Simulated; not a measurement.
# SiH5 (doublet): one geometry, many settings at distance Si1–H5 along a hydrogen transfer = 1.820 Å

Aim: run SiH5 (doublet) at one geometry under a spread of methods and options, and see what each costs and gives.

The runs use an electronic-structure code, Gaussian basis; the settings change from run to run.

7 further runs of the same task are left out: 7 that didn't finish.

## 1. The geometry

The geometry derives from fragments relaxed apart (PBE0/def2-TZVP) and kept rigid, so it is no stationary point. A hydrogen atom is moved between rigid fragments.

6 atoms, charge 0, spin multiplicity 2.

Atoms are counted from 1 here; the program's logs count them from 0.

Bond lengths: Si1–H2 1.485 Å, Si1–H3 1.485 Å, Si1–H4 1.485 Å. Angles: H2–Si1–H3 109.5°, H2–Si1–H4 109.5°, H3–Si1–H4 109.5°.

## 2. BCCD(T) on UHF/STO-3G

Input file in.yaml:

```yaml
crystal:
  periodic: [false, false, false]
  atoms:
    - {symbol: Si, position_ang: [-0.095921, 0.000000, 0.000000]}
    - {symbol: H, position_ang: [-0.590793, 1.399708, 0.000000]}
    - {symbol: H, position_ang: [-0.590793, -0.699854, 1.212183]}
    - {symbol: H, position_ang: [-0.590793, -0.699854, -1.212183]}
    - {symbol: H, position_ang: [1.724079, 0.000000, 0.000000]}
    - {symbol: H, position_ang: [2.721079, 0.000000, 0.000000]}
basis:
  gaussian: {orbitals: STO-3G}
magnetization: {spin_polarized: true, initial_magnetization: 1}
correlation: {method: bccd_t, electrons: outside_noble_gas}
```

Command:

```console
dft run in.yaml --threads 1 --pin off --events-out ev --progress --plain --max-ram 2393MiB
```

Output:

```text
Functional definition: HF
  name "HF"
  cite "Fock, Z. Phys. 61, 126 (1930) doi:10.1007/BF01340294"
  parent pbe
  exchange = exact_x
  correlation = 0
154 factors; integrals over basis functions are off by at most 4.2e-5 eV
mean field evaluation 1: about -7845.6304 eV, gradient 6.8e0 eV
mean field evaluation 2: about -7845.6448 eV, gradient 6.7e0 eV
mean field evaluation 4: about -7846.2929 eV, gradient 1.4e0 eV
mean field evaluation 8: about -7846.3429 eV, gradient 1.4e-3 eV
mean field evaluation 16: about -7846.2830 eV, gradient 1.4e0 eV
mean field -7846.34287625 eV, -288.3477822600 hartree, gradient 1.2e-6 eV, S^2 0.799473; 0 other end points of the search recorded, 0 dependent functions left out
5 core orbitals not correlated: weight in the atoms' cores, before any rotation towards them, 1.000 or more for the frozen orbitals, at most 0.000 for the correlated occupied ones
reference -7846.34287625 eV, -288.3477822600 hartree; 5, 4 occupied and 4, 5 virtual orbitals, 154 factors
second order -1.34103296 eV of doubles, -0.00000000 eV of singles
cycle   1  -1.83071104 eV  change   -4.9e-1 eV  update   6.3e-2
cycle   2  -2.16756074 eV  change   -3.4e-1 eV  update   3.1e-2
cycle   3  -2.19663539 eV  change   -2.9e-2 eV  update   1.1e-2
cycle   4  -2.20156679 eV  change   -4.9e-3 eV  update   2.2e-3
cycle   5  -2.19913592 eV  change    2.4e-3 eV  update   7.4e-4
cycle   6  -2.19975271 eV  change   -6.2e-4 eV  update   3.6e-4
cycle   7  -2.19993795 eV  change   -1.9e-4 eV  update   1.2e-4
cycle   8  -2.19978688 eV  change    1.5e-4 eV  update   3.1e-5
cycle   9  -2.19979929 eV  change   -1.2e-5 eV  update   8.8e-6
cycle  10  -2.19980452 eV  change   -5.2e-6 eV  update   3.3e-6
perturbative correction -0.01237257 eV, -0.0004546834 hartree
Total energy: -7848.55505334 eV, -288.4290782684 hartree
```

It took 0.45 s on 1 thread of Arm Neoverse N1, shared host.

From the report: ⟨S²⟩ of the determinant 0.799 (pure doublet: 0.75); correlation -2.2122 eV; largest double amplitude 0.11.

## 3. HF/cc-pVDZ

in.yaml, as its differences from that of step 2:

```diff
@@ -10,4 +10,6 @@
 basis:
-  gaussian: {orbitals: STO-3G}
+  gaussian: {orbitals: cc-pVDZ}
 magnetization: {spin_polarized: true, initial_magnetization: 1}
-correlation: {method: bccd_t, electrons: outside_noble_gas}
+hamiltonian: {xc: hf}
+accuracy: high
+output: {forces: true, orbitals: {seedname: orbitals}}
```

The command is unchanged.

Output:

```text
Functional definition: HF
  name "HF"
  cite "Fock, Z. Phys. 61, 126 (1930) doi:10.1007/BF01340294"
  parent pbe
  exchange = exact_x
  correlation = 0
942 factors; integrals over basis functions are off by at most 3.8e-9 eV
mean field evaluation 1: about -7937.2047 eV, gradient 7.6e0 eV
mean field evaluation 2: about -7937.2216 eV, gradient 7.7e0 eV
mean field evaluation 4: about -7938.0429 eV, gradient 1.1e0 eV
mean field evaluation 8: about -7938.0730 eV, gradient 2.2e-3 eV
mean field -7938.07302307 eV, -291.7188029787 hartree, gradient 7.6e-8 eV, S^2 0.789062; 0 other end points of the search recorded, 0 dependent functions left out
the calculation of the forces begins
reference -7938.07302307 eV, -291.7188029787 hartree; 10, 9 occupied and 33, 34 virtual orbitals, 942 factors
Total energy: -7938.07302307 eV, -291.7188029787 hartree
Atom 0 at    -0.095921     0.000000     0.000000 Å, force    -0.188719    -0.000004     0.000000 eV/Å
Atom 1 at    -0.590793     1.399708     0.000000 Å, force     0.069052     0.072089    -0.000000 eV/Å
Atom 2 at    -0.590793    -0.699854     1.212183 Å, force     0.069053    -0.036043     0.062427 eV/Å
Atom 3 at    -0.590793    -0.699854    -1.212183 Å, force     0.069053    -0.036043    -0.062427 eV/Å
Atom 4 at     1.724079     0.000000     0.000000 Å, force     0.960837    -0.000000    -0.000000 eV/Å
Atom 5 at     2.721079     0.000000     0.000000 Å, force    -0.979277     0.000000     0.000000 eV/Å
Dipole moment:    -0.069263     0.000000    -0.000000 e Å
```

It took 1.5 s on 1 thread of Arm Neoverse N1, shared host.

From the report: ⟨S²⟩ of the determinant 0.789 (pure doublet: 0.75).

## 4. CCSD on UHF/6-31G

in.yaml, as its differences from that of step 3:

```diff
@@ -10,6 +10,5 @@
 basis:
-  gaussian: {orbitals: cc-pVDZ}
+  gaussian: {orbitals: 6-31G, point_charges: [{charge: 1.00, position_ang: [7.320, 0.622, -0.471]}]}
 magnetization: {spin_polarized: true, initial_magnetization: 1}
-hamiltonian: {xc: hf}
-accuracy: high
-output: {forces: true, orbitals: {seedname: orbitals}}
+correlation: {method: ccsd, electrons: outside_noble_gas}
+output: {forces: true}
```

Same command.

Output:

```text
Functional definition: HF
  name "HF"
  cite "Fock, Z. Phys. 61, 126 (1930) doi:10.1007/BF01340294"
  parent pbe
  exchange = exact_x
  correlation = 0
300 factors; integrals over basis functions are off by at most 6.4e-4 eV
mean field evaluation 1: about -7935.7667 eV, gradient 6.3e0 eV
mean field evaluation 2: about -7935.7696 eV, gradient 6.4e0 eV
mean field evaluation 4: about -7936.3513 eV, gradient 1.0e0 eV
mean field evaluation 8: about -7936.3826 eV, gradient 4.1e-3 eV
mean field -7936.38258364 eV, -291.6566804754 hartree, gradient 5.7e-6 eV, S^2 0.790431; 0 other end points of the search recorded, 0 dependent functions left out
5 core orbitals not correlated: weight in the atoms' cores, before any rotation towards them, 1.000 or more for the frozen orbitals, at most 0.000 for the correlated occupied ones
reference -7936.38258364 eV, -291.6566804754 hartree; 5, 4 occupied and 13, 14 virtual orbitals, 300 factors
second order -1.79931774 eV of doubles, -0.00000000 eV of singles
cycle   1  -2.28242279 eV  change   -4.8e-1 eV  update   6.0e-2
cycle   2  -2.55352907 eV  change   -2.7e-1 eV  update   2.9e-2
cycle   3  -2.57698986 eV  change   -2.3e-2 eV  update   9.8e-3
cycle   4  -2.58261110 eV  change   -5.6e-3 eV  update   3.2e-3
cycle   5  -2.58258133 eV  change    3.0e-5 eV  update   9.0e-4
cycle   6  -2.58282230 eV  change   -2.4e-4 eV  update   4.2e-4
cycle   7  -2.58303934 eV  change   -2.2e-4 eV  update   1.6e-4
cycle   8  -2.58291368 eV  change    1.3e-4 eV  update   4.1e-5
cycle   9  -2.58291537 eV  change   -1.7e-6 eV  update   1.1e-5
cycle  10  -2.58292139 eV  change   -6.0e-6 eV  update   3.4e-6
cycle  11  -2.58292345 eV  change   -2.1e-6 eV  update   1.2e-6
the calculation of the forces begins
mean field evaluation 16: about -7936.3780 eV, gradient 2.3e-2 eV
Total energy: -7938.96550709 eV, -291.7516011614 hartree
Atom 0 at    -0.095921     0.000000     0.000000 Å, force    -0.210577    -0.018892     0.014123 eV/Å
Atom 1 at    -0.590793     1.399708     0.000000 Å, force    -0.043259     0.569274    -0.002629 eV/Å
Atom 2 at    -0.590793    -0.699854     1.212183 Å, force    -0.040594    -0.277480     0.483995 eV/Å
Atom 3 at    -0.590793    -0.699854    -1.212183 Å, force    -0.042220    -0.278601    -0.491186 eV/Å
Atom 4 at     1.724079     0.000000     0.000000 Å, force     1.510996     0.005832    -0.004415 eV/Å
Atom 5 at     2.721079     0.000000     0.000000 Å, force    -1.139777     0.005915    -0.004479 eV/Å
Dipole moment:    -0.200996    -0.004355     0.003280 e Å
```

Wall time 0.79 s (1 thread of Arm Neoverse N1, shared host).

From the report: ⟨S²⟩ of the determinant 0.790 (pure doublet: 0.75); correlation -2.5829 eV; T1 0.015; largest double amplitude 0.06.

## 5. CCSD(T)/cc-pVDZ

in.yaml, as its differences from that of step 4:

```diff
@@ -10,5 +10,6 @@
 basis:
-  gaussian: {orbitals: 6-31G, point_charges: [{charge: 1.00, position_ang: [7.320, 0.622, -0.471]}]}
+  gaussian: {orbitals: cc-pVDZ, fitting: {mean_field: def2-universal-jkfit}}
 magnetization: {spin_polarized: true, initial_magnetization: 1}
-correlation: {method: ccsd, electrons: outside_noble_gas}
-output: {forces: true}
+hamiltonian: {xc: {name: B3LYP}}
+correlation: {method: ccsd_t, electrons: outside_noble_gas}
+accuracy: high
```

The command is unchanged.

Output:

```text
Functional definition: B3LYP
  name "B3LYP"
  cite "Stephens, Devlin, Chabalowski & Frisch, J. Phys. Chem. 98, 11623 (1994) doi:10.1021/j100096a001"
  cite "Becke, Phys. Rev. A 38, 3098 (1988) doi:10.1103/PhysRevA.38.3098"
  cite "Lee, Yang & Parr, Phys. Rev. B 37, 785 (1988) doi:10.1103/PhysRevB.37.785"
  cite "Vosko, Wilk & Nusair, Can. J. Phys. 58, 1200 (1980) doi:10.1139/p80-159"
  parameter a0 = 0.2
  parameter ax = 0.72
  parameter ac = 0.81
  exchange = (1 - a0 - ax)*slater_x + ax*b88_x + a0*exact_x
  correlation = (1 - ac)*vwn_rpa_c + ac*lyp_c
218 factors; integrals over basis functions are off by at most 3.6e-1 eV
mean field evaluation 1: about -7956.3432 eV, gradient 5.9e0 eV
mean field evaluation 2: about -7956.3429 eV, gradient 5.9e0 eV
mean field evaluation 4: about -7956.6839 eV, gradient 6.3e-1 eV
mean field evaluation 8: about -7956.6887 eV, gradient 1.6e-2 eV
mean field evaluation 16: about -7956.6887 eV, gradient 7.8e-7 eV
mean field -7956.68869306 eV, -292.4029162327 hartree, gradient 8.3e-8 eV, S^2 0.757950; 0 other end points of the search recorded, 0 dependent functions left out
5 core orbitals not correlated: weight in the atoms' cores, before any rotation towards them, 1.000 or more for the frozen orbitals, at most 0.000 for the correlated occupied ones
reference -7937.78316400 eV, -291.7081508542 hartree; 5, 4 occupied and 33, 34 virtual orbitals, 218 factors
second order -3.62618226 eV of doubles, -0.15383485 eV of singles
cycle   1  -4.40536960 eV  change   -6.3e-1 eV  update   5.5e-2
cycle   2  -4.62467373 eV  change   -2.2e-1 eV  update   1.9e-2
cycle   3  -4.63813905 eV  change   -1.3e-2 eV  update   6.0e-3
cycle   4  -4.63964967 eV  change   -1.5e-3 eV  update   2.5e-3
cycle   5  -4.63952138 eV  change    1.3e-4 eV  update   8.6e-4
cycle   6  -4.63961757 eV  change   -9.6e-5 eV  update   2.5e-4
cycle   7  -4.63970264 eV  change   -8.5e-5 eV  update   1.0e-4
cycle   8  -4.63972003 eV  change   -1.7e-5 eV  update   4.6e-5
cycle   9  -4.63971013 eV  change    9.9e-6 eV  update   1.3e-5
cycle  10  -4.63971190 eV  change   -1.8e-6 eV  update   3.8e-6
cycle  11  -4.63971168 eV  change    2.2e-7 eV  update   1.3e-6
cycle  12  -4.63971151 eV  change    1.7e-7 eV  update   4.1e-7
cycle  13  -4.63971123 eV  change    2.8e-7 eV  update   1.6e-7
cycle  14  -4.63971116 eV  change    6.6e-8 eV  update   6.7e-8
cycle  15  -4.63971115 eV  change    1.1e-8 eV  update   3.2e-8
cycle  16  -4.63971116 eV  change   -6.9e-9 eV  update   2.0e-8
cycle  17  -4.63971119 eV  change   -2.6e-8 eV  update   4.4e-8
cycle  18  -4.63971120 eV  change   -1.1e-8 eV  update   1.4e-8
cycle  19  -4.63971120 eV  change   -1.2e-9 eV  update   3.5e-9
cycle  20  -4.63971120 eV  change  -5.6e-10 eV  update   1.2e-9
cycle  21  -4.63971120 eV  change  -2.3e-10 eV  update  4.3e-10
perturbative correction -0.09082466 eV, -0.0033377447 hartree
Total energy: -7942.51369986 eV, -291.8819948406 hartree
```

Wall time 5.5 s (1 thread of Arm Neoverse N1, shared host).

From the report: ⟨S²⟩ of the determinant 0.758 (pure doublet: 0.75); correlation -4.7305 eV; T1 0.013; largest double amplitude 0.05. The orbitals are Kohn-Sham ones, so correlation energy and T1 don't compare with those on Hartree-Fock orbitals.

(Continued in part 2 of 2.)
